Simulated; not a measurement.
According to PBE in a plane-wave PAW code, GaSe in the hexagonal phase (P6_3/mmc; Ga on 4f, Se on 4f) relaxes to a = 3.816 Å, c = 18.234 Å. Ga has 3 nearest neighbours from 2.50 Å (trigonal pyramidal); Se has 3 nearest neighbours from 2.50 Å (trigonal pyramidal). Against the elements it lies at -0.59 eV/atom, with no fitted shifts.

It is gapped at this level: 1.34 eV (smallest direct gap 1.36 eV). The valence maximum lies on the K–Γ line, 86 % of the way from K and the conduction minimum at Γ.

Measured, for comparison: gap (eV) 2.02 [temperature not stated; as given in Sangtae Kim, Miso Lee, Changho Hong et al., Scientific Data (2020), doi:10.1038/s41597-020-00723-8] against 1.34 (no spin–orbit coupling). The calculation is for a static lattice.

Symmetry was held in the PBE relaxation. The volume lies over 15 % above that of the usual cell of this phase: another minimum, or an error of the functional. A crystal of weakly bound layers computed without a dispersion correction: the cell and the soft elastic constants depend strongly on that. The references are the lowest solids computed at this level, not always the standard phases. Spin–orbit coupling is left out wherever it is not named.

Potentials: the earlier of the program's two PAW sets.
